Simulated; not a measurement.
Surface energy of some solids

Method: PBEsol (PAW). References are experimental estimates, mostly from surface tensions of the liquid metals extrapolated to 0 K. "Average" means over crystal faces, computed here on unreconstructed slabs.

Values in J/m².

```tsv
solid	reference	PBEsol	error (%)
fcc Au (average)	1.5	1.15	-23
bcc Mo (average)	2.9	3.34	+15.2
fcc Ag (average)	1.25	1.11	-11.2
fcc Ir (average)	3	3.13	+4.3
fcc Pd (average)	2	1.89	-5.5
fcc Al (average)	1.14	1.07	-6.1
fcc Rh (average)	2.7	2.72	+0.7
fcc Cu (average)	1.83	1.81	-1.1
bcc V (average)	2.6	2.81	+8.1
fcc Pt (average)	2.49	2.14	-14.1
```

Over these 10 values the mean error is -3.3 %, the mean absolute error 9.0 % (median 7.1 %), and the worst case fcc Au (average) at -23 %; the value is too low in 6 of 10 cases.

The extrapolation makes these references uncertain, and they belong to no single crystal face, so small differences from them say little about the functional.

Spin–orbit coupling is left out, also for the solids with elements from indium on (fcc Au, fcc Ir, fcc Pt); its size isn't shown.

Differences are worked out from the printed values.

Each level is taken at its own relaxed cell. The program's density-functional and Hartree–Fock values are scalar-relativistic unless marked +SOC, with PAW data made under PBE.

Not in this set, of the solids of all kinds but layered and molecular ones with a reference value in our tables and a result at some level: 7 for a reference of another kind, counted apart (bcc Ba, fcc Ca, bcc Fe, bcc Nb, fcc Ni and 2 more); 2 for sources at odds (fcc Pb, bcc W). These can be a level's worst cases. Values held back for tests aren't counted. The metals Ce to Yb are counted apart.

References as tabulated in Patra et al. (2017), arXiv:1702.08515; Mehl and Papaconstantopoulos (1996), arXiv:mtrl-th/9602003.

The program is a first-principles code.
